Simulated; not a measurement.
A calculation on 2H WSe₂ returned lattice constant a 3.236 Å, lattice parameter c 12.528 Å, equilibrium volume per atom 18.94 Å³/atom.

For reference: lattice constant a 3.282 Å (measured, 300 K, not corrected to a static lattice; as tabulated in arXiv:1605.07067); lattice parameter c 12.96 Å (measured, 300 K, not corrected to a static lattice; as tabulated in arXiv:1605.07067).

### Question
Which level of theory produced these numbers?
A) r²SCAN+rVV10
B) r²SCAN-D4
C) HSE06
D) HSE06-D3(BJ)

### Answer
D, HSE06-D3(BJ)

The others give: HSE06 3.287 Å, 14.658 Å, 22.86 Å³/atom; r²SCAN-D4 3.303 Å, 13.222 Å, 20.82 Å³/atom; r²SCAN+rVV10 3.300 Å, 13.151 Å, 20.67 Å³/atom.

Unless a cell is named, each level is at its own relaxed cell (HSE06 22.86, HSE06-D3(BJ) 18.94, r²SCAN-D4 20.82, r²SCAN+rVV10 20.67 Å³/atom).

The crystal itself was run without spin with HSE06, r²SCAN-D4, r²SCAN+rVV10; a magnetic state was not tried in these runs.

Caveats: the cell comes from a level without a dispersion term, which matters for the spacing of layers, chains or molecules (HSE06). The program's density-functional and Hartree–Fock values are scalar-relativistic unless marked +SOC, with PAW data made under PBE.
